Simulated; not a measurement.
## Lattice thermal conductivity of rock salt NaI

Method: a three-phonon Boltzmann calculation with natural isotopes; PBEsol functional, plane-wave PAW; third-order constants from a 54-atom supercell out to 6.8 Å, harmonic mesh 6×6×6, k mesh 6×6×6, scattering mesh 13×13×13. Spin-orbit coupling is not included.

```tsv
T (K)	κ (W/m/K)	κ, relaxation time	coherences (mean)
100	8.0	7.6	0.025
150	5.0	4.7	0.035
200	3.7	3.5	0.043
250	2.9	2.8	0.049
300	2.4	2.3	0.053
400	1.8	1.7	0.060
500	1.5	1.4	0.065
600	1.2	1.2	0.068
```

```json
{
 "mean free path below which half of κ is carried at 300 K": "24 nm",
 "highest_phonon_frequency": "5.2 THz",
 "exponent n of κ ∝ T⁻ⁿ above 300 K": "0.97"
}
```

Computed at 300 K against measurement: lattice thermal conductivity 2.4 computed, 1.8 measured W/(m K) (+35 %; Cormac Toher, Corey Oses, Jose J. Plata et al., Physical Review Materials (2017), arXiv:1611.05714).  

Four-phonon, boundary and defect scattering are left out; adding them would lower the computed value.

No phase change or melting is allowed for: the numbers belong to this structure as given.
